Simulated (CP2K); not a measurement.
**PM3 run of C3H6O (propylene oxide)**

What is the energy change on altering one bond length of C3H6O (propylene oxide) at PM3? 

The results are computed with CP2K 2026.2.

3 further runs of the same task are left out: 1 that didn't finish, 2 set aside as unsound or not needed.

**The experiment to reproduce.**

NIST CCCBDB quotes, for the gas: dipole moment 2.01 D.

The runs below are set against these values where they give the same quantity.

**1. The structure to begin with**

The species is C3H6O (10 atoms), meant as a singlet with charge 0. SMILES: `CC1CO1`. The coordinates come from a PBE0-D4/def2-TZVP relaxation.

Bond lengths: C1–C2 1.495 Å, C2–C3 1.459 Å, C2–O4 1.420 Å, C3–O4 1.418 Å, C1–H5 1.091 Å, C1–H6 1.093 Å, C1–H7 1.093 Å, C2–H8 1.090 Å, C3–H9 1.088 Å, C3–H10 1.087 Å. Some angles: C1–C2–C3 122.2°, C1–C2–O4 116.7°, C3–C2–O4 59.0°, C2–C3–O4 59.1°, C2–O4–C3 61.9°, C1–C2–H8 115.7°, C3–C2–H8 117.1°, O4–C2–H8 113.3°, C2–C1–H5 110.5°, C2–C1–H6 110.6°.

**2. A single-point energy at PM3**

File gas.inp:

```
&GLOBAL
   PROJECT gas
   RUN_TYPE ENERGY
   PRINT_LEVEL MEDIUM
&END GLOBAL

&FORCE_EVAL
   METHOD QS
   &DFT
      CHARGE 0
      MULTIPLICITY 1
      # Quickstep
      &QS
         METHOD PM3
         EPS_DEFAULT 1.0E-10
         &SE
            &COULOMB
               CUTOFF [angstrom] 50
               RC_RANGE [angstrom] 0
            &END COULOMB
            &EXCHANGE
               CUTOFF [angstrom] 50
               RC_RANGE [angstrom] 0
            &END EXCHANGE
         &END SE
      &END QS
      &POISSON
         PERIODIC NONE
         POISSON_SOLVER ANALYTIC
      &END POISSON
      # self-consistent field
      &SCF
         SCF_GUESS ATOMIC
         EPS_SCF 1.0E-06
         MAX_SCF 40
         &OT ON
            MINIMIZER DIIS
            PRECONDITIONER FULL_ALL
         &END OT
         &OUTER_SCF
            EPS_SCF 1.0E-06
            MAX_SCF 5
         &END OUTER_SCF
      &END SCF
      &PRINT
         &MOMENTS
            PERIODIC F
            REFERENCE COM
            MAX_MOMENT 1
         &END MOMENTS
         &MO_CUBES
            NLUMO 3
            NHOMO -1
            WRITE_CUBE F
         &END MO_CUBES
         &HIRSHFELD OFF
         &END HIRSHFELD
      &END PRINT
   &END DFT
   &SUBSYS
      &CELL
         ABC [angstrom] 13 12.8 14.2
         PERIODIC NONE
      &END CELL
      &COORD
         C      6.712650     6.787100     5.779100
         C      6.950650     6.150100     7.110700
         C      5.955050     6.181500     8.176600
         O      6.171250     5.003200     7.417500
         H      5.643250     6.846600     5.569100
         H      7.130950     7.796800     5.756400
         H      7.186850     6.207300     4.983400
         H      7.994450     6.055500     7.409900
         H      5.005550     6.681700     7.997700
         H      6.267850     6.129300     9.216600
      &END COORD
   &END SUBSYS
&END FORCE_EVAL
```

On the command line:

```console
OMP_NUM_THREADS=1 cp2k.psmp -i gas.inp -o gas.out
```

The log of the run, shortened:

```text
CP2K| version string:                                       CP2K version 2026.2
[...]
 GLOBAL| Method name                                                        CP2K
[...]
 GLOBAL| Run type                                                         ENERGY
[...]
                             - Atoms:                                         10
[...]
                             - Spherical basis functions:                     22
[...]
 Number of electrons:                                                         24
[...]
     1 OT DIIS     0.15E+00    0.0     0.36500981       -22.2034016208 -2.22E+01
[...]
     4 OT DIIS     0.15E+00    0.0     0.00000039       -27.2127601629 -1.90E-10
  *** SCF run converged in     4 steps ***
  Core-core repulsion energy [eV]:                           1620.62094189000891
  Core Hamiltonian energy [eV]:                             -1145.62935004035239
  Two-electron integral energy [eV]:                        -2430.97690888005945
  Electronic energy [eV]:                                   -2361.11780448038235
  Total energy [eV]:                                         -740.49686259037344
  Atomic reference energy [eV]:                               739.84221781921497
  Heat of formation [kcal/mol]:                               -15.09646825429179
[...]
 SE_DIPOLE| Moment [Debye]         -0.42701458      -1.74952265      -0.15561853
 SE_DIPOLE| Derivative [a.u.]       0.00000000       0.00000000       0.00000000
 *** WARNING in qs_scf_post_se.F:140 :: Printing of MO cube files not ***
 *** implemented for Semi-Empirical method.                           ***
 ENERGY| Total FORCE_EVAL ( QS ) energy [hartree]            -27.212760162947703
[...]
```

Wall time 0.46 s (1 thread of Arm Neoverse V2, shared host).

**3. The distorted shape**

File mol.inp:

```
&GLOBAL
  PROJECT mol
  RUN_TYPE ENERGY
  PRINT_LEVEL MEDIUM
&END GLOBAL
&FORCE_EVAL
  METHOD QUICKSTEP
  &DFT
    # Quickstep
    &QS
      METHOD PM3
      EPS_DEFAULT 1.0E-10
      &SE
        &COULOMB
          CUTOFF [angstrom] 50
          RC_RANGE [angstrom] 0
        &END COULOMB
        &EXCHANGE
          CUTOFF [angstrom] 50
          RC_RANGE [angstrom] 0
        &END EXCHANGE
      &END SE
    &END QS
    &POISSON
      PERIODIC NONE
      POISSON_SOLVER ANALYTIC
    &END POISSON
    # self-consistent field
    &SCF
      SCF_GUESS ATOMIC
      EPS_SCF 1.0E-06
      MAX_SCF 40
      &OT
        MINIMIZER DIIS
        PRECONDITIONER FULL_ALL
      &END OT
      &OUTER_SCF
        EPS_SCF 1.0E-06
        MAX_SCF 5
      &END OUTER_SCF
    &END SCF
    # extra output
    &PRINT
      &MOMENTS
        PERIODIC F
        REFERENCE COM
        MAX_MOMENT 1
      &END MOMENTS
      &MO_CUBES
        NLUMO 3
        NHOMO -1
        WRITE_CUBE F
      &END MO_CUBES
      &HIRSHFELD OFF
      &END HIRSHFELD
    &END PRINT
  &END DFT
  # atoms, cell and kinds
  &SUBSYS
    # vacuum box
    &CELL
      ABC 13.8 12.8 14.2
      PERIODIC NONE
    &END CELL
    &COORD
      C      6.695134     6.787100     5.779100
      C      6.933134     6.150100     7.110700
      C      5.937534     6.181500     8.176600
      O      6.153734     5.003200     7.417500
      H      5.625734     6.846600     5.569100
      H      7.113434     7.796800     5.756400
      H      7.169334     6.207300     4.983400
      H      8.811966     5.979821     7.649258
      H      4.988034     6.681700     7.997700
      H      6.250334     6.129300     9.216600
    &END COORD
  &END SUBSYS
&END FORCE_EVAL
```

On the command line:

```console
OMP_NUM_THREADS=1 cp2k.psmp -i mol.inp -o mol.out
```

The log of the run, shortened:

```text
CP2K| version string:                                       CP2K version 2026.2
[...]
 GLOBAL| Method name                                                        CP2K
[...]
 GLOBAL| Run type                                                         ENERGY
[...]
                             - Atoms:                                         10
[...]
                             - Spherical basis functions:                     22
[...]
 Number of electrons:                                                         24
[...]
     1 OT DIIS     0.15E+00    0.0     0.36723552       -22.3128203138 -2.23E+01
[...]
     4 OT DIIS     0.15E+00    0.0     0.00000038       -27.0707334174 -1.79E-10
  *** SCF run converged in     4 steps ***
  Core-core repulsion energy [eV]:                           1582.70357240909266
  Core Hamiltonian energy [eV]:                             -1139.58691948158639
  Two-electron integral energy [eV]:                        -2359.49754245193981
  Electronic energy [eV]:                                   -2319.33569070755675
  Total energy [eV]:                                         -736.63211829846387
  Atomic reference energy [eV]:                               739.84221781921497
  Heat of formation [kcal/mol]:                                74.02665940855626
[...]
 SE_DIPOLE| Moment [Debye]         -0.25984800      -1.72949416      -0.05079802
 SE_DIPOLE| Derivative [a.u.]       0.00000000       0.00000000       0.00000000
 *** WARNING in qs_scf_post_se.F:140 :: Printing of MO cube files not ***
 *** implemented for Semi-Empirical method.                           ***
 ENERGY| Total FORCE_EVAL ( QS ) energy [hartree]            -27.070733417366426
[...]
```

Wall time 0.46 s (1 thread of Arm Neoverse V2, shared host).

**4. Summary of results**

Level: PM3.

| quantity | value |
| --- | --- |
| first shape: total energy | -27.21276 Eh |
| first shape: dipole moment | 1.81 D |
| first shape: heat of formation | -15.1 kcal/mol |
| distorted shape: total energy | -27.07073 Eh |
| distorted shape: dipole moment | 1.75 D |
| distorted shape: heat of formation | 74.0 kcal/mol |
| energy change with the C2–H8 bond stretched from 1.090 to 1.962 Å | 3.865 eV |

One bond (distorted shape) is far stretched, which a spin-restricted single reference describes badly. With the C2–H8 bond stretched from 1.090 to 1.962 Å the energy rises by 3.86 eV (373 kJ/mol). The first shape isn't relaxed at this level, so the change isn't measured from a minimum. A restricted reference can't describe the breaking bond well at this length. The measured dipole moment is 2.01 D (NIST CCCBDB); the computed value is 0.20 D (10 %) too low.
